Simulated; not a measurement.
Abridged output of a molecular run:

```
Functional definition: HF
  name "HF"
  cite "Fock, Z. Phys. 61, 126 (1930) doi:10.1007/BF01340294"
  parent pbe
  exchange = exact_x
  correlation = 0
1146 factors; integrals over basis functions are off by at most 1.4e-3 eV
mean field evaluation 1: about -5269.4384 eV, gradient 3.2e1 eV
mean field evaluation 2: about -5269.4452 eV, gradient 3.2e1 eV
mean field evaluation 4: about -5272.4515 eV, gradient 3.6e0 eV
mean field evaluation 8: about -5272.4924 eV, gradient 5.9e-5 eV
mean field -5272.49241000 eV, -193.7605222437 hartree, gradient 1.3e-6 eV, S^2 0.000000; 0 other end points of the search recorded, 0 dependent functions left out
5 core orbitals not correlated: weight in the atoms' cores, before any rotation towards them, 1.000 or more for the frozen orbitals, at most 0.000 for the correlated occupied ones
reference -5272.49241000 eV, -193.7605222437 hartree; 14, 14 occupied and 91, 91 virtual orbitals, 1146 factors
second order -18.81399606 eV of doubles, -0.00000000 eV of singles
cycle   1  -19.60592119 eV  change   -7.9e-1 eV  update   8.9e-2
cycle   2  -20.14248317 eV  change   -5.4e-1 eV  update   2.8e-2
cycle   3  -20.22457744 eV  change   -8.2e-2 eV  update   1.0e-2
cycle   4  -20.22815016 eV  change   -3.6e-3 eV  update   3.2e-3
cycle   5  -20.22984181 eV  change   -1.7e-3 eV  update   9.3e-4
cycle   6  -20.22973269 eV  change    1.1e-4 eV  update   2.6e-4
cycle   7  -20.22968718 eV  change    4.6e-5 eV  update   6.5e-5
cycle   8  -20.22969383 eV  change   -6.7e-6 eV  update   2.0e-5
perturbative correction -0.72420275 eV, -0.0266139600 hartree
Total energy: -5293.44630657 eV, -194.5305637397 hartree
```

Its atoms:

```xyz
13

C     0.173   -1.398   -0.357
C    -0.029    0.076   -0.080
C     0.198    0.445    1.369
C    -1.002    0.863   -0.907
C     0.245    1.081   -1.158
H     0.001   -1.629   -1.410
H     1.191   -1.710   -0.101
H    -0.512   -2.008    0.242
H    -0.486   -0.103    2.027
H     0.045    1.513    1.533
H     1.217    0.194    1.683
H    -2.039    1.072   -1.114
H     0.998    1.603   -1.727
```

Problem. Which basis set was used?
A. def2-SVPD
B. def2-TZVPP
C. cc-pV(T+d)Z
D. def2-SVP

Solution. D. It gives 110 functions.

Problem. Write the keys of the input that set method, charge and spin (a neutral closed shell needs none for the last two).

Solution. 
```yaml
correlation: {method: ccsd_t}
```

Wall-clock times of runs on this molecule (13 atoms): CCSD(T)/def2-SVP single point, 5.5 s; CCSD(T)/def2-TZVPP single point, 83 s. They ran on 4 threads of Intel Xeon Platinum 8581C. The hosts were shared, so the times are rough. The program was a development build.
